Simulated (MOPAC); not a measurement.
Job for MOPAC: AM1 on CH2O (SMILES C=O).

```
AM1 1SCF PRECISE CHARGE=0 THREADS=1
CH2O

C     -0.07446907 1     0.58478254 1     2.86174853 1
O      0.49219073 1    -0.42183605 1     2.52742536 1
H     -0.23849556 1     0.82416025 1     3.92808127 1
H     -0.45260063 1     1.30862222 1     2.11824686 1
```

Program output:

```
*******************************************************************************
 **                                                                           **
 **                              MOPAC v23.2.5                                **
 **                                                                           **
 *******************************************************************************
 ** MOPAC's Digital Object Identifier: https://doi.org/10.5281/zenodo.6511958 **
 **                                                                           **
 ** Please cite the open-source release paper for use of this MOPAC version:  **
 ** J. E. Moussa and J. J. P. Stewart (2026)                                  **
 ** MOPAC: An open-source semiempirical molecular orbital program             **
 ** J. Open Source Softw., 11(119), 8025, https://doi.org/10.21105/joss.08025 **
 *******************************************************************************

                              AM1 CALCULATION RESULTS

 *******************************************************************************
 *  AM1        - The AM1 Hamiltonian to be used
 *
 *
 *
 *                 CHARGE ON SYSTEM = 0
 *
 *
 *
 *  PRECISE    - TIGHTER CRITERIA TO BE USED
 *  1SCF       - DO 1 SCF AND THEN STOP
 *  THREADS=1  - MULTI-THREADING NOT USED
 *  T=         - A TIME OF 172800.0 SECONDS REQUESTED
 *  DUMP=N     - RESTART FILE WRITTEN EVERY 7200.0 SECONDS REQUESTED
 *******************************************************************************
AM1 1SCF PRECISE CHARGE=0 THREADS=1
 CH2O

   ATOM   CHEMICAL          X               Y               Z
  NUMBER   SYMBOL      (ANGSTROMS)     (ANGSTROMS)     (ANGSTROMS)

     1       C         -0.07446907  *   0.58478254  *   2.86174853  *
     2       O          0.49219073  *  -0.42183605  *   2.52742536  *
     3       H         -0.23849556  *   0.82416025  *   3.92808127  *
     4       H         -0.45260063  *   1.30862222  *   2.11824686  *



          CARTESIAN COORDINATES

    NO.       ATOM           X           Y           Z

     1         C         -0.0745      0.5848      2.8617
     2         O          0.4922     -0.4218      2.5274
     3         H         -0.2385      0.8242      3.9281
     4         H         -0.4526      1.3086      2.1182

  H: (AM1): M.J.S. DEWAR ET AL, J. AM. CHEM. SOC. 107 3902-3909 (1985)
  C: (AM1): M.J.S. DEWAR ET AL, J. AM. CHEM. SOC. 107 3902-3909 (1985)
  O: (AM1): M.J.S. DEWAR ET AL, J. AM. CHEM. SOC. 107 3902-3909 (1985)

           Empirical Formula: C H2 O  =     4 atoms



      MOLECULAR POINT GROUP   :   C2v


      RHF CALCULATION, NO. OF DOUBLY OCCUPIED LEVELS = 6


 -------------------------------------------------------------------------------
 AM1 1SCF PRECISE CHARGE=0 THREADS=1
 CH2O



     1SCF WAS SPECIFIED, SO BFGS WAS NOT USED
     SCF FIELD WAS ACHIEVED


                              AM1 CALCULATION
                                                       MOPAC v23.2.5 Linux




          FINAL HEAT OF FORMATION =        -30.50737 KCAL/MOL =    -127.64284 KJ/MOL


          COSMO AREA              =         60.69 SQUARE ANGSTROMS
          COSMO VOLUME            =         42.48 CUBIC ANGSTROMS

          IONIZATION POTENTIAL    =         10.742150 EV
          HOMO LUMO ENERGIES (EV) =        -10.742  0.941
          NO. OF FILLED LEVELS    =          6
          MOLECULAR WEIGHT        =         30.0262         POINT GROUP:  C2v

          MOLECULAR DIMENSIONS (Angstroms)

            Atom       Atom       Distance
            H     4    O     2     2.01359
            H     3    O     2     1.66540
            C     1    O     2     0.00005


          SCF CALCULATIONS        =          1





   ATOM   CHEMICAL          X               Y               Z
  NUMBER   SYMBOL      (ANGSTROMS)     (ANGSTROMS)     (ANGSTROMS)

     1       C         -0.07446907  *   0.58478254  *   2.86174853  *
     2       O          0.49219073  *  -0.42183605  *   2.52742536  *
     3       H         -0.23849556  *   0.82416025  *   3.92808127  *
     4       H         -0.45260063  *   1.30862222  *   2.11824686  *

                             CARTESIAN COORDINATES

   1    C       -0.074469070     0.584782540     2.861748530
   2    O        0.492190730    -0.421836050     2.527425360
   3    H       -0.238495560     0.824160250     3.928081270
   4    H       -0.452600630     1.308622220     2.118246860


           Empirical Formula: C H2 O  =     4 atoms



      MOLECULAR POINT GROUP   :   C2v


                  EIGENVALUES
 -39.70617 -25.02559 -17.42988 -16.26270 -14.86096 -10.74215   0.94102   3.22620
   4.08751   6.13789


              NET ATOMIC CHARGES AND DIPOLE CONTRIBUTIONS

  ATOM NO.   TYPE          CHARGE      No. of ELECS.   s-Pop       p-Pop
    1          C           0.147080        3.8529     1.27296     2.57996
    2          O          -0.270556        6.2706     1.90279     4.36776
    3          H           0.061455        0.9385     0.93854
    4          H           0.062021        0.9380     0.93798
 DIPOLE           X         Y         Z       TOTAL
 POINT-CHG.    -0.897     1.594     0.528     1.904
 HYBRID        -0.141     0.250     0.083     0.299
 SUM           -1.038     1.844     0.611     2.203


          ATOMIC ORBITAL ELECTRON POPULATIONS

     Atom    s        px        py        pz
    1  C   1.27296   0.75437   0.86455   0.96103
    2  O   1.90279   1.27388   1.24652   1.84737
    3  H   0.93854
    4  H   0.93798

 **********************
 *                    *
 * JOB ENDED NORMALLY *
 *                    *
 **********************




 == MOPAC DONE ==
```

The run finished.

Cost: about 0.020 core-seconds (a rough figure).
